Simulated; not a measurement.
Property card for BaTiO₃

BaTiO₃:
```xyz
5
Lattice="3.9270 0.0000 0.0000 0.0000 3.9270 0.0000 0.0000 0.0000 3.9745" Properties=species:S:1:pos:R:3 pbc="T T T"
Ba     1.9635     1.9635     2.3034
Ti     0.0000     0.0000     0.3646
O      0.0000     1.9635     0.2589
O      1.9635     0.0000     0.2589
O      0.0000     0.0000     2.2196
```

Space group P4mm (No. 99); conventional cell a = b = 3.9270 Å, c = 3.9745 Å, α = β = γ = 90.00°.

Method: plane-wave PAW LDA. Geometry: relaxed at this level of theory. Other levels are named where they apply.

### Cell and energy

- Volume per atom = 12.26 Å³
- Density = 6.32 g/cm³
- Formation energy from the elements (no fitted shifts) = -3.33 eV/atom

### Electronic structure

Band gap: 1.85 eV (indirect)
Valence-band maximum: at A
Conduction-band minimum: at Γ
Smallest direct gap on the standard path: 2.09 eV
Electron effective mass: 0.38, 0.38, 7.1 mₑ (principal values)
Hole effective mass: 0.78, 0.78, 21 mₑ (principal values)

### Mechanics

Bulk modulus (Birch–Murnaghan fit): 149 GPa
Pressure derivative B′: 9.0

### Dielectric response

Electronic dielectric constant ε∞ (DFPT): 6.56 (xx = yy), 6.04 (zz)
Born charges (a third of the trace): Ba +2.79, Ti +6.85, O -3.29 to -3.07 e
Largest static χ(2) component: 36 pm/V

### Phonons

* **Highest zone-centre frequency (without LO–TO term)**: 509 cm⁻¹
* **Zone-centre stability**: unstable, softest mode 96i cm⁻¹
* **Dynamical stability on the path**: unstable, down to 99i cm⁻¹

Measured values beside these (the calculation is for a static lattice, so differences also hold thermal and zero-point effects unless the basis says static lattice):

| quantity | measured | LDA | basis and source |
|---|---|---|---|
| gap (eV) | 3.26 | 1.85 (no spin–orbit coupling) | optical gap; temperature not stated; as given in Jiangang He, Cesare Franchini, Journal of Physics Condensed Matter (2017), arXiv:1706.08159 |

The cell was relaxed with LDA under the symmetry of its start. No spin polarisation was allowed. The references are the lowest solids computed at this level, not always the standard phases (solids in place of the gases). Scalar-relativistic: spin–orbit coupling is off unless named, which matters more the heavier the elements.

Potentials: the earlier of the program's two PAW sets. The files were generated under PBE; for other functionals the program regenerates the frozen cores, and for LDA and PBEsol the local potential too.
